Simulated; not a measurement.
With PBEsol (plane waves, PAW), LaAlO₃ in the cubic perovskite structure (Pm-3m) relaxes to a = 3.772 Å. La has 12 nearest neighbours from 2.67 Å (cuboctahedral); Al has 6 nearest neighbours from 1.89 Å (octahedral). Against the elements it lies at -3.35 eV/atom, with no fitted shifts.

The Kohn–Sham gap is 3.45 eV (indirect). The valence maximum lies at R and the conduction minimum at Γ. The screened hybrid HSE06 puts the gap at 4.89 eV. Gap from PBEsol with spin–orbit coupling: 3.44 eV.

An equation-of-state fit gives a bulk modulus of 207 GPa. The relaxed-ion elastic constants in GPa are C11 = 360, C12 = 131, C44 = 159. The elastic constants imply a Debye temperature near 686 K. Perturbation theory gives ε∞ = 4.87. Letting the ions move raises it to ε0 = 34.9. Born charges are La +4.49, Al +2.90, O -2.46 e. The phonon dispersion is unstable, down to 100i cm⁻¹. Without the LO–TO term the highest mode at Γ lies at 674 cm⁻¹.

Measured, for comparison: a (Å) 3.810 [high temperature; as given in Fedwa El-Mellouhi, Edward N. Brothers, Melissa J. Lucero et al., Physical Review B (2013), arXiv:1211.6371] against 3.772. The calculation is for a static lattice.

This is a known high-temperature phase of the composition, computed here at zero pressure and temperature. The PBEsol relaxation kept the symmetry of its start. The references are the lowest solids computed at this level, not always the standard phases (solids in place of the gases). Scalar-relativistic: spin–orbit coupling is off unless named, which matters more the heavier the elements.

Potentials: the earlier of the program's two PAW sets. The files were generated under PBE; for other functionals the program regenerates the frozen cores, and for LDA and PBEsol the local potential too.
